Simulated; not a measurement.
Relaxed-ion elastic tensor of CoP3 in space group Im-3 (No. 204; Co on 8c, P on 24g) in GPa (Voigt order), the unnamed program at the r²SCAN level (PAW); density 4.44 g/cm³, 14.21 Å³ per atom.

```csv
,1,2,3,4,5,6
1,342,64.7,64.7,0.0,0.0,0.0
2,64.7,342,64.7,0.0,0.0,0.0
3,64.7,64.7,342,0.0,0.0,0.0
4,0.0,0.0,0.0,126,0.0,0.0
5,0.0,0.0,0.0,0.0,126,0.0
6,0.0,0.0,0.0,0.0,0.0,126
```

Task: Is the crystal mechanically stable?

Result: Yes: the smallest eigenvalue of C is 126 GPa.

Task: Work out the Voigt, Reuss and Hill averages.

Result: K_V = 157, K_R = 157, K_H = 157; G_V = 131, G_R = 131, G_H = 131 GPa.

Task: Give Young's modulus, Poisson's ratio, Pugh's ratio and the universal anisotropy index.

Result: E = 9KG/(3K + G) = 307 GPa; ν = 0.17; K/G = 1.20 (brittle by the Pugh limit of 1.75); A_U = 5G_V/G_R + K_V/K_R − 6 = 0.01.

Task: Estimate the sound speeds and the Debye temperature.

Result: v_l = √((K + 4G/3)/ρ) = 8650 m/s, v_t = √(G/ρ) = 5430 m/s, mean 5980 m/s; Θ = (h/k)(3n/4πV)^(1/3) v_m = 735 K.

Task: Give the Zener ratio and Young's modulus along [100], [110] and [111].

Result: A = 2C44/(C11 − C12) = 0.90; 1/E = S11 − 2(S11 − S12 − S44/2)Γ with Γ = 0, 1/4, 1/3 gives 322, 303, 297 GPa.

The workflow started from a Materials Project entry (that database holds measured and hypothetical structures alike); the Crystallography Open Database files this formula in space group No. 204, but the cells were not matched. Whether it is the stable phase at ambient conditions was not checked. The cell was relaxed with r²SCAN under the symmetry of its start; whether a distortion lowers the energy is not shown. No spin polarisation was allowed. The measured gap is 0.43 eV (temperature not stated; as given in Sangtae Kim, Miso Lee, Changho Hong et al., Scientific Data (2020), doi:10.1038/s41597-020-00723-8), which this level misses. As this level gives no gap, shear constants depend on the k-mesh and smearing (Fermi–Dirac, 0.1 eV here).

Potentials: the later of the program's two PAW sets.
